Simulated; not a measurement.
# SiH2 (singlet): trial inputs and their diagnosis at distance Si1–H2 = 1.341 Å

2 inputs are run for SiH2 (singlet) as typed; the log has to tell whether the result can be used and what must change.

The runs use an electronic-structure code, Gaussian basis; the settings change from run to run.

15 further runs of the same task are left out: 2 for a mislabelled method, 8 that didn't finish, 5 set aside as unsound or not needed.

## (1) The geometry

The geometry derives from a PBE0/def2-TZVP stationary point (not a proven minimum). One bond is set to the value named and the two fragments are kept rigid.

3 atoms, charge 0, spin multiplicity 1.

Atoms are counted from 1 here; the program's logs count them from 0.

Bond lengths: Si1–H2 1.341 Å, Si1–H3 1.526 Å. Angles: H2–Si1–H3 91.2°.

## (2) Try 1

in.yaml reads:

```yaml
crystal:
  periodic: [false, false, false]
  atoms:
    - {symbol: Si, position_ang: [0.000000, -0.067154, -0.004415]}
    - {symbol: H, position_ang: [0.000000, 0.871043, -0.962573]}
    - {symbol: H, position_ang: [0.000000, 1.000150, 1.085597]}
basis:
  gaussian: {orbitals: def2-mTZVP}
correlation: {active_space: {window: {electrons: 2, orbitals: 2}, states: [{multiplicity: 1, irrep: 12, weights: [1]}]}}
accuracy: high
scf: {lower_state_search: off}
```

The run is started by

```sh
$ dft run in.yaml --threads 1 --pin off --events-out ev --progress --plain --max-ram 2393MiB
```

Log:

```text
Functional definition: HF
  name "HF"
  cite "Fock, Z. Phys. 61, 126 (1930) doi:10.1007/BF01340294"
  parent pbe
  exchange = exact_x
  correlation = 0
these checks for a lower state are left out or cut short: stability, starts, cluster_reference, orbital_swaps, neighbouring_geometries, increment
the irreps are read with x along [0.000, 1.000, 0.000], y along [0.000, 0.000, 1.000] and z along [1.000, 0.000, 0.000] of the geometry given
461 factors; integrals over basis functions are off by at most 3.8e-9 eV
mean field evaluation 1: about -7891.1309 eV, gradient 7.3e0 eV
mean field evaluation 2: about -7891.1321 eV, gradient 7.3e0 eV
mean field evaluation 4: about -7891.4380 eV, gradient 3.6e-1 eV
mean field evaluation 8: about -7891.4388 eV, gradient 2.5e-7 eV
mean field -7891.43878004 eV, -290.0050261572 hartree, gradient 1.1e-8 eV, S^2 0.000000; 0 other end points of the search recorded, 0 dependent functions left out
reference -7891.43878004 eV, -290.0050261572 hartree; 8, 8 occupied and 20, 20 virtual orbitals, 461 factors
Error: the irrep 12 is not accepted for these orbitals, which take A', A'', or 1 to 2
```

Run time: 0.15 s. Hardware: 1 thread of Arm Neoverse V1, shared host.

**Diagnosis.** The run stopped with an error. The symmetry label isn't in the molecule's group. To mend it, name an irrep that the log lists.

## (3) Try 2

in.yaml reads:

```yaml
crystal:
  periodic: [false, false, false]
  atoms:
    - {symbol: Si, position_ang: [0.000000, -0.067154, -0.004415]}
    - {symbol: H, position_ang: [0.000000, 0.871043, -0.962573]}
    - {symbol: H, position_ang: [0.000000, 1.000150, 1.085597]}
basis:
  gaussian: {orbitals: "6-31++G**"}
correlation: {active_space: {ras: {orbitals: [3, 0, 27], electrons: 26, max_holes: 2, max_particles: 2}, fixed_orbitals: true}}
accuracy: high
```

Same command.

Log:

```text
Functional definition: HF
  name "HF"
  cite "Fock, Z. Phys. 61, 126 (1930) doi:10.1007/BF01340294"
  parent pbe
  exchange = exact_x
  correlation = 0
622 factors; integrals over basis functions are off by at most 3.5e-9 eV
mean field evaluation 1: about -7890.7552 eV, gradient 7.3e0 eV
mean field evaluation 2: about -7890.7592 eV, gradient 7.3e0 eV
mean field evaluation 4: about -7891.0811 eV, gradient 3.4e-1 eV
mean field evaluation 8: about -7891.0821 eV, gradient 5.3e-7 eV
mean field -7891.08214048 eV, -289.9919198952 hartree, gradient 7.6e-9 eV, S^2 0.000000; 0 other end points of the search recorded, 0 dependent functions left out
reference -7891.08214048 eV, -289.9919198952 hartree; 8, 8 occupied and 27, 27 virtual orbitals, 622 factors
Error: 26 electrons in 30 orbitals form no window around the highest filled level of the reference
```

Wall time 0.24 s (1 thread of Arm Neoverse V1, shared host).

What is wrong: The run stopped with an error. The electron count of the restricted space is wrong. Cure: count the correlated electrons again.

## (4) Summary

```csv
try,level,ended,cause,time
1,"CASSCF(2,2)/def2-mTZVP",stopped by an error,the symmetry label isn't in the molecule's group,0.15 s
2,CISD/6-31++G**,stopped by an error,the electron count of the restricted space is wrong,0.24 s
```

2 stopped by an error.
